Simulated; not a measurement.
Q: BaZrO3 (cubic perovskite, Pm-3m) is relaxed with plane-wave PAW LDA. What lattice parameters of the conventional cell result?

A: a = 4.147 Å.

Q: Is it a metal or does it have a gap at this level?

A: A gap of 3.20 eV, indirect.

Measured, for comparison: gap (eV) 5.30 [optical gap; temperature not stated; as given in Woong-Jhae Lee, Hyung Joon Kim, Jeonghun Kang et al., Annual Review of Materials Research (2017), arXiv:1707.09778] against 3.20 (no spin–orbit coupling); a (Å) 4.191 [temperature not stated; as given in arXiv:1010.1170] against 4.147. The calculation is for a static lattice.

Symmetry was held in the LDA relaxation. At this level the phase is dynamically unstable (imaginary phonons). No spin polarisation was allowed. Spin–orbit coupling is left out wherever it is not named.

Potentials: the later of the program's two PAW sets.
